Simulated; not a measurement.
Te:
```xyz
3
Lattice="4.3172 0.0000 0.0000 -2.1586 3.7388 0.0000 0.0000 0.0000 5.9570" Properties=species:S:1:pos:R:3 pbc="T T T"
Te     1.2253     0.0000     1.9857
Te    -0.6126     1.0611     3.9713
Te     1.5460     2.6777     0.0000
```

Relaxed with PBEsol. Special points in fractions of this cell's reciprocal vectors: Γ (0.000, 0.000, 0.000); M (0.500, 0.000, 0.000); K (0.333, 0.333, 0.000); A (0.000, 0.000, 0.500); L (0.500, 0.000, 0.500); H (0.333, 0.333, 0.500).

List the band energies nearest the Fermi level at these points for PBEsol in a plane-wave PAW code.

In eV from the Fermi level; about four levels below and three above (degenerate sets whole), none deeper than 8.9 eV; points with the same levels are listed once.

```json
[
 {"k": "Γ", "below": "-2.67 -2.67 -1.83 -1.83 -1.18", "above": "0.94 0.94 1.62"},
 {"k": "M", "below": "-4.07 -3.94 -0.91 -0.78", "above": "0.51 0.52 2.37"},
 {"k": "K", "below": "-3.49 -3.49 -3.35 -3.30", "above": "2.97 2.97 3.16"},
 {"k": "A", "below": "-2.72 -2.72 -1.33 -0.91 -0.91", "above": "0.20 0.26 0.26"},
 {"k": "L", "below": "-3.73 -2.82 -2.55 -0.38", "above": "0.31 1.96 2.59"},
 {"k": "H", "below": "-0.94 -0.05 -0.05 -0.04", "above": "0.88 0.88 5.95"}
]
```

Space group P3_121 (trigonal Se type). Symmetry was held in the PBEsol relaxation. A crystal of weakly bound chains computed without a dispersion correction: the cell and the soft elastic constants depend strongly on that. The measured gap is 0.33 eV (compiled measured gap; kind and temperature not stated; temperature not stated; as given in Manish Kothakonda, Aaron D. Kaplan, Eric B. Isaacs et al., ACS Materials Au (2022), arXiv:2208.02841), which this level misses. The Fermi level of a semimetal is unsure by some 0.05 eV on such meshes. Scalar-relativistic: spin–orbit coupling is off unless named, which matters more the heavier the elements.

Potentials: the later of the program's two PAW sets.
